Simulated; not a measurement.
We consider zinc-blende AlP, described by r²SCANh (PAW).

Numerical settings: plane-wave cutoff 520 eV, 8×8×8 k mesh, Fermi–Dirac smearing 0.01 eV, scalar-relativistic PAW data made under PBE.

A third-order Birch–Murnaghan fit to the energies gives V0 = 20.475 Å³/atom, B0 = 92.5 GPa, B′ = 4.0.

| V (Å³/atom) | P (GPa) |
|---|---|
| 19.446 | (withheld) |
| 19.957 | 2.49 |
| 20.565 | (withheld) |
| 20.981 | (withheld) |
| 21.493 | (withheld) |

### Question
Estimate the withheld pressures from this fit; the answers are the runs' own values.

### Answer

- 19.446, P (GPa): 5.29
- 20.565, P (GPa): -0.41
- 20.981, P (GPa): -2.15
- 21.493, P (GPa): -4.07

The formula P = (3/2) B0 (x^(7/3) − x^(5/3)) [1 + (3/4)(B′ − 4)(x^(2/3) − 1)] with x = V0/V meets the computed pressures within 0.01 GPa when these rounded values are put in.

Measured, for comparison: equilibrium volume per atom 20.25 Å³/atom (static lattice: zero-point anharmonic expansion removed; as tabulated in Mejia-Rodriguez and Trickey (2018), arXiv:1807.09216). Computed (rounded) less measured: equilibrium volume per atom +1.1 %.
